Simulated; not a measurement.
Question: MgF2 (rutile, P4_2/mnm) is relaxed with PBEsol in a plane-wave PAW code. What lattice parameters of the conventional cell result?

Answer: a = 4.640 Å, c = 3.063 Å.

Question: Give the free coordinates with the occupied sites.

Answer: In one choice of origin and axes:

```json
[
 {"atom": "Mg", "site": "2a", "symmetry": "m.mm", "x": "0.0000", "y": "0.0000", "z": "0.0000"},
 {"atom": "F", "site": "4f", "symmetry": "m.2m", "x": "0.3034", "y": "0.3034", "z": "0.0000"}
]
```

Question: Is it a metal or does it have a gap at this level?

Answer: A gap of 6.89 eV, direct.

Measured, for comparison: gap (eV) 12.40 [temperature not stated; as given in Andrés Aguado, Andrés Ayuela, José M. López et al., Journal of the Physical Society of Japan (1999), arXiv:cond-mat/9901145] against 6.89; HSE06 9.37. The calculation is for a static lattice.

Symmetry was held in the PBEsol relaxation.

Potentials: the earlier of the program's two PAW sets. The files were generated under PBE; for other functionals the program regenerates the frozen cores, and for LDA and PBEsol the local potential too.
